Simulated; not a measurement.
# BF2 (quartet): one geometry, many settings at a displaced geometry (v2)

What do other methods and options give for BF2 (quartet) at this geometry, and how long do they take?

Computed with an electronic-structure code, Gaussian basis. Level: the settings change from run to run.

29 further runs of the same task are left out: 3 for a known fault of the program, 13 that didn't finish, 13 set aside as unsound or not needed.

**1. What is computed**

The geometry is a PBE0/def2-TZVP stationary point (not a proven minimum) with its atoms shifted at random (size 0.100 Å).

3 atoms, charge 0, spin multiplicity 4.

Atoms are counted from 1 here; the program's logs count them from 0.

Bond lengths: B1–F2 1.478 Å, B1–F3 1.457 Å. Angles: F2–B1–F3 82.2°.

**2. HF/cc-pVDZ**

File in.yaml:

```yaml
crystal:
  periodic: [false, false, false]
  atoms:
    - {symbol: B, position_ang: [0.098530, -0.854846, -0.005842]}
    - {symbol: F, position_ang: [-0.066344, 0.259436, -0.962199]}
    - {symbol: F, position_ang: [0.010276, 0.227012, 0.965523]}
basis:
  gaussian: {orbitals: cc-pVDZ}
magnetization: {spin_polarized: false, initial_magnetization: 3}
hamiltonian: {xc: hf}
output: {orbitals: {seedname: orbitals}}
```

The run is started by

```sh
> dft run in.yaml --threads 1 --pin off --events-out ev --progress --plain --max-ram 2393MiB
```

Log:

```text
Functional definition: HF
  name "HF"
  cite "Fock, Z. Phys. 61, 126 (1930) doi:10.1007/BF01340294"
  parent pbe
  exchange = exact_x
  correlation = 0
391 factors; integrals over basis functions are off by at most 4.5e-4 eV
mean field evaluation 1: about -6074.9456 eV, gradient 1.4e1 eV
mean field evaluation 2: about -6075.1165 eV, gradient 1.4e1 eV
mean field evaluation 4: about -6076.6683 eV, gradient 1.1e0 eV
mean field evaluation 8: about -6076.7077 eV, gradient 6.4e-1 eV
mean field evaluation 16: about -6077.0390 eV, gradient 4.4e-2 eV
mean field evaluation 32: about -6076.7364 eV, gradient 8.4e-1 eV
mean field evaluation 64: about -6072.5388 eV, gradient 3.7e0 eV
mean field evaluation 96: about -6076.6905 eV, gradient 1.0e-1 eV
mean field -6077.03897889 eV, -223.3270633093 hartree, gradient 2.7e-5 eV, S^2 3.750000; 4 other end points of the search recorded, 0 dependent functions left out
reference -6077.03897889 eV, -223.3270633093 hartree; 13, 10 occupied and 29, 32 virtual orbitals, 391 factors
Total energy: -6077.03897889 eV, -223.3270633093 hartree
```

Run time: 0.57 s. Hardware: 1 thread of Arm Neoverse V1, shared host.

**3. NEVPT2(7,5)/cc-pVDZ**

in.yaml, as its differences from that of step 2:

```diff
@@ -9,3 +9,5 @@
 magnetization: {spin_polarized: false, initial_magnetization: 3}
-hamiltonian: {xc: hf}
-output: {orbitals: {seedname: orbitals}}
+correlation: {method: sc_nevpt2, electrons: outside_noble_gas, active_space: {window: {electrons: 7, orbitals: 5}, states: [{multiplicity: 4, weights: [1, 0.5]}], root: 1}}
+accuracy: high
+scf: {lower_state_search: off}
+output: {forces: true}
```

Same command.

Log:

```text
Functional definition: HF
  name "HF"
  cite "Fock, Z. Phys. 61, 126 (1930) doi:10.1007/BF01340294"
  parent pbe
  exchange = exact_x
  correlation = 0
these checks for a lower state are left out or cut short: stability, starts, cluster_reference, orbital_swaps, neighbouring_geometries, increment
847 factors; integrals over basis functions are off by at most 2.9e-9 eV
mean field evaluation 1: about -6075.0033 eV, gradient 1.4e1 eV
mean field evaluation 2: about -6075.1248 eV, gradient 1.4e1 eV
mean field evaluation 4: about -6076.6705 eV, gradient 1.1e0 eV
mean field evaluation 8: about -6076.7079 eV, gradient 6.5e-1 eV
mean field evaluation 16: about -6077.0392 eV, gradient 4.4e-2 eV
mean field -6077.03917237 eV, -223.3270704197 hartree, gradient 3.0e-8 eV, S^2 3.750000; 0 other end points of the search recorded, 0 dependent functions left out
reference -6077.03917237 eV, -223.3270704197 hartree; 13, 10 occupied and 29, 32 virtual orbitals, 847 factors
state -6077.04440379 eV, -223.3272626705 hartree
state -6076.19209692 eV, -223.2959409707 hartree
state -6077.04440379 eV, -223.3272626705 hartree; corrected -6087.66304787 eV, -223.7174906430 hartree
state -6076.19209692 eV, -223.2959409707 hartree; corrected -6086.39049107 eV, -223.6707250431 hartree
the calculation of the forces begins
Total energy: -6086.39049107 eV, -223.6707250431 hartree
Atom 0 at     0.098530    -0.854846    -0.005842 Å, force     0.249871    -0.788383     4.200638 eV/Å
Atom 1 at    -0.066344     0.259436    -0.962199 Å, force    -0.567921     2.860371    -6.282362 eV/Å
Atom 2 at     0.010276     0.227012     0.965523 Å, force     0.318050    -2.071989     2.081724 eV/Å
Dipole moment:    -0.029084     0.099541    -0.465167 e Å
Checks for a lower state left out: stability, starts, cluster_reference, orbital_swaps, neighbouring_geometries, increment
```

Run time: 1.5 s. Hardware: 1 thread of Arm Neoverse V1, shared host.


**4. BCCD(T) on ROHF/cc-pVDZ**

in.yaml, as its differences from that of step 3:

```diff
@@ -9,4 +9,3 @@
 magnetization: {spin_polarized: false, initial_magnetization: 3}
-correlation: {method: sc_nevpt2, electrons: outside_noble_gas, active_space: {window: {electrons: 7, orbitals: 5}, states: [{multiplicity: 4, weights: [1, 0.5]}], root: 1}}
-accuracy: high
+correlation: {method: bccd_t, electrons: outside_noble_gas}
 scf: {lower_state_search: off}
```

Same command.

Log:

```text
Functional definition: HF
  name "HF"
  cite "Fock, Z. Phys. 61, 126 (1930) doi:10.1007/BF01340294"
  parent pbe
  exchange = exact_x
  correlation = 0
these checks for a lower state are left out or cut short: starts, cluster_reference, orbital_swaps, neighbouring_geometries, increment
391 factors; integrals over basis functions are off by at most 4.5e-4 eV
mean field evaluation 1: about -6074.9456 eV, gradient 1.4e1 eV
mean field evaluation 2: about -6075.1165 eV, gradient 1.4e1 eV
mean field evaluation 4: about -6076.6683 eV, gradient 1.1e0 eV
mean field evaluation 8: about -6076.7077 eV, gradient 6.4e-1 eV
mean field evaluation 16: about -6077.0390 eV, gradient 4.4e-2 eV
mean field -6077.03897889 eV, -223.3270633093 hartree, gradient 2.6e-6 eV, S^2 3.750000; 0 other end points of the search recorded, 0 dependent functions left out
3 core orbitals not correlated: weight in the atoms' cores, before any rotation towards them, 1.000 or more for the frozen orbitals, at most 0.000 for the correlated occupied ones
reference -6077.03897889 eV, -223.3270633093 hartree; 10, 7 occupied and 29, 32 virtual orbitals, 391 factors
second order -10.60790281 eV of doubles, -0.13386439 eV of singles
cycle   1  -10.91157436 eV  change   -1.7e-1 eV  update   1.2e-1
cycle   2  -11.29601535 eV  change   -3.8e-1 eV  update   5.0e-2
cycle   3  -11.54908140 eV  change   -2.5e-1 eV  update   5.7e-2
cycle   4  -11.63726404 eV  change   -8.8e-2 eV  update   4.1e-2
cycle   5  -11.66484363 eV  change   -2.8e-2 eV  update   3.1e-2
cycle   6  -11.68741676 eV  change   -2.3e-2 eV  update   1.6e-2
cycle   7  -11.63727502 eV  change    5.0e-2 eV  update   7.8e-3
cycle   8  -11.65858149 eV  change   -2.1e-2 eV  update   3.8e-3
cycle   9  -11.62849814 eV  change    3.0e-2 eV  update   2.4e-3
cycle  10  -11.64384577 eV  change   -1.5e-2 eV  update   1.7e-3
cycle  11  -11.63684177 eV  change    7.0e-3 eV  update   9.6e-4
cycle  12  -11.64483150 eV  change   -8.0e-3 eV  update   7.5e-4
cycle  13  -11.64398504 eV  change    8.5e-4 eV  update   3.7e-4
cycle  14  -11.64446664 eV  change   -4.8e-4 eV  update   2.6e-4
cycle  15  -11.64457646 eV  change   -1.1e-4 eV  update   1.7e-4
cycle  16  -11.64458285 eV  change   -6.4e-6 eV  update   8.7e-5
cycle  17  -11.64459909 eV  change   -1.6e-5 eV  update   3.0e-5
cycle  18  -11.64458904 eV  change    1.0e-5 eV  update   1.2e-5
cycle  19  -11.64459214 eV  change   -3.1e-6 eV  update   5.5e-6
cycle  20  -11.64458656 eV  change    5.6e-6 eV  update   2.6e-6
cycle  21  -11.64458730 eV  change   -7.4e-7 eV  update   1.4e-6
cycle  22  -11.64458645 eV  change    8.5e-7 eV  update   1.0e-6
cycle  23  -11.64458659 eV  change   -1.3e-7 eV  update   7.2e-7
cycle  24  -11.64458586 eV  change    7.2e-7 eV  update   5.0e-7
cycle  25  -11.64458538 eV  change    4.8e-7 eV  update   2.6e-7
perturbative correction -0.29429015 eV, -0.0108149636 hartree
the calculation of the forces begins
Total energy: -6088.97785443 eV, -223.7658088927 hartree
Atom 0 at     0.098530    -0.854846    -0.005842 Å, force     0.193115    -1.710788    -0.119394 eV/Å
Atom 1 at    -0.066344     0.259436    -0.962199 Å, force    -0.122390     0.807975    -0.768556 eV/Å
Atom 2 at     0.010276     0.227012     0.965523 Å, force    -0.070724     0.902814     0.887951 eV/Å
Dipole moment:    -0.010075     0.083216    -0.012233 e Å
Checks for a lower state left out: starts, cluster_reference, orbital_swaps, neighbouring_geometries, increment
```

Run time: 7.5 s. Hardware: 1 thread of Arm Neoverse V1, shared host.

From the report: correlation -11.9389 eV; largest double amplitude 0.07.

**5. BCCD(T) on UHF/6-31G**

File in.yaml:

```yaml
crystal:
  periodic: [false, false, false]
  atoms:
    - {symbol: B, position_ang: [0.098530, -0.854846, -0.005842]}
    - {symbol: F, position_ang: [-0.066344, 0.259436, -0.962199]}
    - {symbol: F, position_ang: [0.010276, 0.227012, 0.965523]}
basis:
  gaussian: {orbitals: 6-31G}
magnetization: {spin_polarized: true, initial_magnetization: 3}
correlation: {method: bccd_t, electrons: outside_noble_gas}
```

Launched as before.

Log:

```text
Functional definition: HF
  name "HF"
  cite "Fock, Z. Phys. 61, 126 (1930) doi:10.1007/BF01340294"
  parent pbe
  exchange = exact_x
  correlation = 0
278 factors; integrals over basis functions are off by at most 1.5e-4 eV
mean field evaluation 1: about -6073.5642 eV, gradient 1.2e1 eV
mean field evaluation 2: about -6073.8280 eV, gradient 1.2e1 eV
mean field evaluation 4: about -6075.5635 eV, gradient 1.6e0 eV
mean field evaluation 8: about -6075.6258 eV, gradient 4.3e-1 eV
mean field evaluation 16: about -6075.6999 eV, gradient 5.9e-1 eV
mean field evaluation 32: about -6075.2899 eV, gradient 9.0e-1 eV
mean field evaluation 64: about -6075.6716 eV, gradient 1.0e0 eV
mean field evaluation 96: about -6075.5930 eV, gradient 1.3e0 eV
mean field evaluation 128: about -6074.9632 eV, gradient 6.2e-1 eV
mean field evaluation 160: about -6065.1177 eV, gradient 3.5e1 eV
mean field evaluation 192: about -6070.9742 eV, gradient 3.6e0 eV
mean field evaluation 224: about -6074.6305 eV, gradient 1.8e0 eV
mean field evaluation 256: about -6073.1349 eV, gradient 6.9e-3 eV
mean field evaluation 288: about -6074.8979 eV, gradient 6.6e-3 eV
mean field evaluation 320: about -6069.8029 eV, gradient 7.7e-1 eV
mean field evaluation 352: about -6066.8933 eV, gradient 1.2e-2 eV
mean field evaluation 384: about -6072.3776 eV, gradient 1.6e-1 eV
mean field evaluation 416: about -6074.1803 eV, gradient 1.2e-3 eV
mean field evaluation 448: about -6072.1754 eV, gradient 2.9e0 eV
mean field evaluation 480: about -6072.1580 eV, gradient 1.9e-3 eV
mean field evaluation 512: about -6074.7257 eV, gradient 2.1e-1 eV
mean field evaluation 544: about -6071.4022 eV, gradient 5.1e-4 eV
mean field evaluation 576: about -6075.6330 eV, gradient 1.1e-3 eV
mean field evaluation 608: about -6074.7256 eV, gradient 2.5e-1 eV
mean field evaluation 640: about -6069.5498 eV, gradient 5.6e0 eV
mean field evaluation 672: about -6068.0047 eV, gradient 1.5e-1 eV
mean field evaluation 704: about -6071.1250 eV, gradient 1.2e-3 eV
mean field evaluation 736: about -6070.5723 eV, gradient 1.6e1 eV
mean field evaluation 768: about -6068.3041 eV, gradient 3.5e1 eV
mean field evaluation 800: about -6074.8979 eV, gradient 7.0e-3 eV
mean field evaluation 832: about -6067.8354 eV, gradient 5.7e0 eV
mean field evaluation 864: about -6070.3841 eV, gradient 2.1e0 eV
mean field evaluation 896: about -6071.4022 eV, gradient 2.5e-3 eV
mean field evaluation 928: about -6071.2073 eV, gradient 1.7e1 eV
mean field -6075.73483277 eV, -223.2791368234 hartree, gradient 2.9e-6 eV, S^2 3.760478; 22 other end points of the search recorded, 0 dependent functions left out
determinant -6075.73483277 eV, -223.2791368234 hartree, with singles and doubles -6083.01059402 eV, -223.5465161176 hartree
determinant -6075.63295122 eV, -223.2753927455 hartree, with singles and doubles -6083.01809661 eV, -223.5467918325 hartree
determinant -6075.61567135 eV, -223.2747577220 hartree, with singles and doubles -6083.04986766 eV, -223.5479593971 hartree
determinant -6074.89789749 eV, -223.2483800189 hartree, with singles and doubles -6081.61949952 eV, -223.4953943377 hartree
determinant -6074.72654394 eV, -223.2420828922 hartree, with singles and doubles -6081.54849936 eV, -223.4927851297 hartree
determinant -6074.18034461 eV, -223.2220104371 hartree, with singles and doubles -6081.73887259 eV, -223.4997812170 hartree
determinant -6073.36347650 eV, -223.1919910879 hartree, with singles and doubles -6079.95732022 eV, -223.4343103752 hartree
determinant -6073.13493378 eV, -223.1835922976 hartree, with singles and doubles -6079.77609433 eV, -223.4276504462 hartree
determinant -6072.75265528 eV, -223.1695438220 hartree, with singles and doubles -6080.05209256 eV, -223.4377931943 hartree
determinant -6072.38023468 eV, -223.1558576172 hartree, with singles and doubles -6079.65263540 eV, -223.4231134143 hartree
determinant -6071.12499763 eV, -223.1097285065 hartree, with singles and doubles -6077.99717449 eV, -223.3622763482 hartree
determinant -6075.73483277 eV, -223.2791368234 hartree, with singles and doubles -6083.03804678 eV, -223.5475249880 hartree
determinant -6075.63295122 eV, -223.2753927455 hartree, with singles and doubles -6083.04141418 eV, -223.5476487376 hartree
determinant -6075.61567135 eV, -223.2747577220 hartree, with singles and doubles -6083.05582156 eV, -223.5481781988 hartree
mean field evaluation 960: about -6075.2879 eV, gradient 3.9e-1 eV
3 core orbitals not correlated: weight in the atoms' cores, before any rotation towards them, 1.000 or more for the frozen orbitals, at most 0.000 for the correlated occupied ones
reference -6075.61567135 eV, -223.2747577220 hartree; 10, 7 occupied and 14, 17 virtual orbitals, 278 factors
second order -7.17640600 eV of doubles, -0.00000000 eV of singles
cycle   1  -7.40403229 eV  change    3.6e-2 eV  update   1.6e-2
cycle   2  -7.40196958 eV  change    2.1e-3 eV  update   5.0e-3
cycle   3  -7.39832095 eV  change    3.6e-3 eV  update   2.7e-3
cycle   4  -7.39759224 eV  change    7.3e-4 eV  update   1.7e-3
cycle   5  -7.39766486 eV  change   -7.3e-5 eV  update   1.1e-3
cycle   6  -7.39764155 eV  change    2.3e-5 eV  update   5.4e-4
cycle   7  -7.39762572 eV  change    1.6e-5 eV  update   2.8e-4
cycle   8  -7.39760735 eV  change    1.8e-5 eV  update   1.6e-4
cycle   9  -7.39754852 eV  change    5.9e-5 eV  update   8.8e-5
cycle  10  -7.39757720 eV  change   -2.9e-5 eV  update   3.9e-5
cycle  11  -7.39757098 eV  change    6.2e-6 eV  update   1.6e-5
cycle  12  -7.39757184 eV  change   -8.5e-7 eV  update   5.9e-6
cycle  13  -7.39757098 eV  change    8.5e-7 eV  update   3.1e-6
perturbative correction -0.18224955 eV, -0.0066975473 hartree
WARN: these amplitudes may be one of several solutions (largest doubles amplitude 0.08, level shift 6.12 eV)
Total energy: -6083.19549188 eV, -223.5533109887 hartree
```

It took 4.7 s on 1 thread of Arm Neoverse V1, shared host.

From the report: ⟨S²⟩ of the determinant 3.773 (pure quartet: 3.75); correlation -7.5798 eV; largest double amplitude 0.08. The report flags that the cluster equations may have other roots.

**6. CASSCF(5,4)/STO-3G**

File in.yaml:

```yaml
crystal:
  periodic: [false, false, false]
  atoms:
    - {symbol: B, position_ang: [0.098530, -0.854846, -0.005842]}
    - {symbol: F, position_ang: [-0.066344, 0.259436, -0.962199]}
    - {symbol: F, position_ang: [0.010276, 0.227012, 0.965523]}
basis:
  gaussian: {orbitals: STO-3G}
magnetization: {spin_polarized: false, initial_magnetization: 3}
correlation: {active_space: {window: {electrons: 5, orbitals: 4}}}
accuracy: high
```

The command is unchanged.

Log:

```text
Functional definition: HF
  name "HF"
  cite "Fock, Z. Phys. 61, 126 (1930) doi:10.1007/BF01340294"
  parent pbe
  exchange = exact_x
  correlation = 0
252 factors; integrals over basis functions are off by at most 4.0e-8 eV
mean field evaluation 1: about -5991.4810 eV, gradient 9.6e0 eV
mean field evaluation 2: about -5991.5992 eV, gradient 9.6e0 eV
mean field evaluation 4: about -5992.6505 eV, gradient 6.3e-1 eV
mean field evaluation 8: about -5992.6724 eV, gradient 6.8e-1 eV
mean field evaluation 16: about -5992.8557 eV, gradient 5.6e-7 eV
mean field evaluation 32: about -5991.6659 eV, gradient 6.4e0 eV
mean field evaluation 64: about -5992.7260 eV, gradient 3.1e-1 eV
mean field -5992.85569986 eV, -220.2333848663 hartree, gradient 9.0e-8 eV, S^2 3.750000; 10 other end points of the search recorded, 0 dependent functions left out
reference -5992.85569986 eV, -220.2333848663 hartree; 13, 10 occupied and 2, 5 virtual orbitals, 252 factors
state -5992.85569986 eV, -220.2333848663 hartree
Total energy: -5992.85569986 eV, -220.2333848663 hartree
```

Wall time 0.42 s (1 thread of Arm Neoverse V1, shared host).

From the report: 4 determinants; active occupations 2.00, 1.00, 1.00, 1.00. With so small a space the active step adds no correlation: the energy is the mean field's.

**7. The runs in one table**

 † marks a result that the program doubts.

| level | correlated | functions | energy (eV) | time |
| --- | --- | --- | --- | --- |
| HF/cc-pVDZ |  | 42 | -6077.0390 | 0.57 s |
| NEVPT2(7,5)/cc-pVDZ (excited root 1 of an average) | outside noble gas | 42 | -6086.3905 | 1.5 s |
| BCCD(T) on ROHF/cc-pVDZ | outside noble gas | 42 | -6088.9779 | 7.5 s |
| BCCD(T) on UHF/6-31G † | outside noble gas | 27 | -6083.1955 | 4.7 s |
| CASSCF(5,4)/STO-3G |  | 15 | -5992.8557 | 0.42 s |

**8. Summary of results**

| quantity | value |
| --- | --- |
| runs | 5 |
| quickest | CASSCF(5,4)/STO-3G, 0.42 s |
| slowest | BCCD(T) on ROHF/cc-pVDZ, 7.5 s |

What this shows: Total energies in different bases, with other cores or another treatment of relativity can't be set against each other. BCCD(T) on ROHF/cc-pVDZ took 18 times as long as CASSCF(5,4)/STO-3G; the jobs differ in more than the method.
